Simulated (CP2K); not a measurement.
**C2H6O (dimethyl ether) at AM1**

Aim: the energy change on altering one bond length of C2H6O (dimethyl ether) at AM1, from 2 runs. 

Program for the calculation: CP2K 2026.2.

3 further runs of the same task are left out: 3 set aside as unsound or not needed.

**Measured values to compare with.**

NIST CCCBDB quotes, for the gas: dipole moment 1.3 D.

The runs below are set against these values where they give the same quantity.

## Step 1: The molecule

C2H6O: 9 atoms, total charge 0, spin state singlet. As SMILES, `COC`. Geometry: relaxed at PBE0-D4/def2-TZVP.

Bond lengths: C1–O2 1.399 Å, O2–C3 1.399 Å, C1–H4 1.100 Å, C1–H5 1.090 Å, C1–H6 1.100 Å, C3–H7 1.100 Å, C3–H8 1.090 Å, C3–H9 1.100 Å. Some angles: C1–O2–C3 112.1°, O2–C1–H4 111.6°, O2–C1–H5 107.7°, O2–C1–H6 111.6°, O2–C3–H7 111.6°, O2–C3–H8 107.7°, O2–C3–H9 111.6°, H4–C1–H5 108.9°, H4–C1–H6 108.2°, H5–C1–H6 108.9°.

## Step 2: A single-point energy at AM1

The input, molecule.xyz:

```xyz
9

C     -0.413190     0.872670    -0.645330
O      0.563380    -0.127830    -0.595980
C      0.479050    -0.887610     0.575660
H     -1.427650     0.449000    -0.618190
H     -0.283130     1.417120    -1.580990
H     -0.312930     1.577090     0.193180
H     -0.493490    -1.394000     0.659910
H      1.266920    -1.640470     0.540090
H      0.621040    -0.265980     1.471640
```

The input, mol.inp:

```
&GLOBAL
  PROJECT mol
  RUN_TYPE ENERGY
  PRINT_LEVEL MEDIUM
&END

&FORCE_EVAL
  METHOD QUICKSTEP
  &DFT
    &QS
      METHOD AM1
      EPS_DEFAULT 1.0E-10
      &SE
        &COULOMB
          CUTOFF [angstrom] 50
          RC_RANGE [angstrom] 0
        &END
        &EXCHANGE
          CUTOFF [angstrom] 50
          RC_RANGE [angstrom] 0
        &END
      &END
    &END
    &POISSON
      PERIODIC NONE
      POISSON_SOLVER ANALYTIC
    &END
    &SCF
      SCF_GUESS ATOMIC
      EPS_SCF 1.0E-06
      MAX_SCF 80
      ADDED_MOS 2
      &DIAGONALIZATION
        ALGORITHM STANDARD
      &END
      &MIXING
        METHOD DIRECT_P_MIXING
        ALPHA 0.4
      &END
    &END
    &PRINT
      &MOMENTS
        PERIODIC F
        REFERENCE COM
        MAX_MOMENT 1
      &END
      &MO ON
        ENERGIES T
        OCCUPATION_NUMBERS T
        NDIGITS 6
        &EACH
          QS_SCF 0
        &END
        ADD_LAST NUMERIC
      &END
      &HIRSHFELD OFF
      &END
    &END
  &END
  &SUBSYS
    &CELL
      ABC 12.7 13.2 13.1
      PERIODIC NONE
    &END
    &TOPOLOGY
      COORD_FILE_NAME molecule.xyz
      COORD_FILE_FORMAT XYZ
      &CENTER_COORDINATES
      &END
    &END
  &END
&END
```

The run is started by

```
OMP_NUM_THREADS=1 cp2k.psmp -i mol.inp -o mol.out
```

The program printed, shortened:

```text
CP2K| version string:                                       CP2K version 2026.2
[...]
 GLOBAL| Method name                                                        CP2K
[...]
 GLOBAL| Run type                                                         ENERGY
[...]
                             - Atoms:                                          9
[...]
                             - Spherical basis functions:                     18
[...]
 Number of electrons:                                                         20
[...]
     1 P_Mix/Diag. 0.40E+00    0.0     0.75854349       -18.5711106738 -1.86E+01
[...]
    15 DIIS/Diag.  0.75E-07    0.0     0.00000014       -24.2278875719 -3.98E-12
  *** SCF run converged in    15 steps ***
  Core-core repulsion energy [eV]:                           1161.21709164915887
  Core Hamiltonian energy [eV]:                             -1039.15346281487723
  Two-electron integral energy [eV]:                        -1562.67595517167229
  Electronic energy [eV]:                                   -1820.49144040071360
  Total energy [eV]:                                         -659.27434875155450
  Atomic reference energy [eV]:                               657.06951313287675
  Heat of formation [kcal/mol]:                               -50.84472127441023
[...]
 SE_DIPOLE| Moment [Debye]          0.96086296      -0.21800133      -1.01642613
 SE_DIPOLE| Derivative [a.u.]       0.00000000       0.00000000       0.00000000
 ENERGY| Total FORCE_EVAL ( QS ) energy [hartree]            -24.227887571866702
[...]
```

Wall time 0.92 s (1 thread of Intel Xeon 6975P-C (Granite Rapids), shared host); peak memory 0.19 GiB.

## Step 3: The distorted shape, same level

The input, molecule.xyz:

```xyz
9

C     -0.493400     0.309118    -1.316157
O      0.483170    -0.691382    -1.266807
C      0.398840    -1.451162    -0.095167
H     -1.507860    -0.114552    -1.289017
H     -0.363340     0.853568    -2.251817
H     -0.312930     1.577090     0.193180
H     -0.573700    -1.957552    -0.010917
H      1.186710    -2.204022    -0.130737
H      0.540830    -0.829532     0.800813
```

The input, qs.inp:

```
&FORCE_EVAL
  METHOD Quickstep
  &DFT
    &QS
      METHOD AM1
      EPS_DEFAULT 1.0E-10
      &SE
        &COULOMB
          CUTOFF [angstrom] 50
          RC_RANGE [angstrom] 0
        &END COULOMB
        &EXCHANGE
          CUTOFF [angstrom] 50
          RC_RANGE [angstrom] 0
        &END EXCHANGE
      &END SE
    &END QS
    &POISSON
      PERIODIC NONE
      POISSON_SOLVER ANALYTIC
    &END POISSON
    &SCF
      SCF_GUESS ATOMIC
      EPS_SCF 1.0E-06
      MAX_SCF 80
      ADDED_MOS 2
      &DIAGONALIZATION
        ALGORITHM STANDARD
      &END DIAGONALIZATION
      &MIXING
        METHOD DIRECT_P_MIXING
        ALPHA 0.4
      &END MIXING
    &END SCF
    &PRINT
      &MOMENTS
        PERIODIC F
        REFERENCE COM
        MAX_MOMENT 1
      &END MOMENTS
      &MO ON
        ENERGIES T
        OCCUPATION_NUMBERS T
        NDIGITS 6
        &EACH
          QS_SCF 0
        &END EACH
        ADD_LAST NUMERIC
      &END MO
      &HIRSHFELD OFF
      &END HIRSHFELD
    &END PRINT
  &END DFT
  &SUBSYS
    ! box in angstrom
    &CELL
      ABC 12.7 13.8 13.1
      PERIODIC NONE
    &END CELL
    &TOPOLOGY
      COORD_FILE_NAME molecule.xyz
      COORD_FILE_FORMAT XYZ
      &CENTER_COORDINATES
      &END CENTER_COORDINATES
    &END TOPOLOGY
  &END SUBSYS
&END FORCE_EVAL
&GLOBAL
  PROJECT_NAME qs
  RUN_TYPE ENERGY
  PRINT_LEVEL MEDIUM
&END GLOBAL
```

The run is started by

```
OMP_NUM_THREADS=1 cp2k.psmp -i qs.inp -o qs.out
```

The program printed, shortened:

```text
CP2K| version string:                                       CP2K version 2026.2
[...]
 GLOBAL| Method name                                                        CP2K
[...]
 GLOBAL| Run type                                                         ENERGY
[...]
                             - Atoms:                                          9
[...]
                             - Spherical basis functions:                     18
[...]
 Number of electrons:                                                         20
[...]
     1 P_Mix/Diag. 0.40E+00    0.0     0.75871430       -18.7166381311 -1.87E+01
[...]
    16 DIIS/Diag.  0.14E-06    0.0     0.00000023       -24.0815353089 -3.59E-12
  *** SCF run converged in    16 steps ***
  Core-core repulsion energy [eV]:                           1130.16672126257208
  Core Hamiltonian energy [eV]:                             -1032.26019713846244
  Two-electron integral energy [eV]:                        -1506.39685053950870
  Electronic energy [eV]:                                   -1785.45862240821680
  Total energy [eV]:                                         -655.29190114564460
  Atomic reference energy [eV]:                               657.06951313287675
  Heat of formation [kcal/mol]:                                40.99270950597020
[...]
 SE_DIPOLE| Moment [Debye]          0.91621842       0.33694987      -0.64668913
 SE_DIPOLE| Derivative [a.u.]       0.00000000       0.00000000       0.00000000
 ENERGY| Total FORCE_EVAL ( QS ) energy [hartree]            -24.081535308898260
[...]
```

Run time: 0.99 s. Hardware: 1 thread of Intel Xeon 6975P-C (Granite Rapids), shared host; peak memory 0.19 GiB.

## Step 4: Summary of results

At AM1:

| quantity | value |
| --- | --- |
| first shape: total energy | -24.22789 Eh |
| first shape: dipole moment | 1.42 D |
| first shape: HOMO energy | -10.63 eV |
| first shape: LUMO energy | 3.24 eV |
| first shape: HOMO–LUMO gap | 13.87 eV |
| first shape: heat of formation | -50.8 kcal/mol |
| distorted shape: total energy | -24.08154 Eh |
| distorted shape: dipole moment | 1.17 D |
| distorted shape: HOMO energy | -9.14 eV |
| distorted shape: LUMO energy | 0.13 eV |
| distorted shape: HOMO–LUMO gap | 9.28 eV |
| distorted shape: heat of formation | 41.0 kcal/mol |
| energy change with the C1–H6 bond stretched from 1.100 to 1.980 Å | 3.982 eV |

What this shows: One bond (distorted shape) is far stretched, which a spin-restricted single reference describes badly. With the C1–H6 bond stretched from 1.100 to 1.980 Å the energy rises by 3.98 eV (92 kcal/mol). The first shape isn't relaxed at this level, so the change isn't measured from a minimum. A restricted reference can't describe the breaking bond well at this length. The measured dipole moment is 1.30 D (NIST CCCBDB); the computed value is 0.12 D (9 %) too high.
